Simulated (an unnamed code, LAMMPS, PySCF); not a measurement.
# How well does each level of theory give the bulk modulus of zinc-blende InP?

Reference value: 72 GPa (measured, 0 K value with the zero-point phonon effect removed; as tabulated in Mejia-Rodriguez and Trickey (2018), arXiv:1807.09216).

| level (code) | value (GPa) | cell (Å³/atom) | error (%) |
|---|---|---|---|
| Vashishta InP.vashishta (LAMMPS) | 72.3 | 25.26 | +0.4 |
| LDA (unnamed code) | 71.2 | 24.73 | -1.1 |
| PBE (unnamed code) | 59.5 | 26.45 | -17.4 |
| PBE0 (unnamed code) | 70.7 | 25.61 | -1.8 |
| MP2 (PySCF) | 69.8 ± 2 | 26.55 | -3.1 |

Once the reference is moved by up to 5.0 % (a margin picked here for doubts on the reference and the settings) and values within 1.7 % count as equal, the nearest can be Vashishta InP.vashishta (+0.4 %), LDA (-1.1 %), PBE0 (-1.8 %) or MP2 (-3.1 %). Farthest off among them: PBE (-17.4 %). Within 10 %: Vashishta InP.vashishta, LDA, PBE0, MP2.

A ± on a computed value is a rough bar: the spread of its extrapolation, a floor set from checks against published values, or a statistical error. The MP2 run leaves the In 4d shell out of the correlation and uses pseudopotentials; its ± doesn't cover the errors from either, which can also shift its cell. Each level is taken at its own relaxed cell. Cutoffs and k meshes differ between the levels. The unnamed code's density-functional and Hartree–Fock values are scalar-relativistic unless marked +SOC, with PAW data made under PBE.

Empirical potentials (Vashishta InP.vashishta) are fitted to chosen data: where that held the value shown, agreement is built in, and what lay outside the fit can be far off.

Differences are worked out from the printed values.

The unnamed code is a first-principles code.
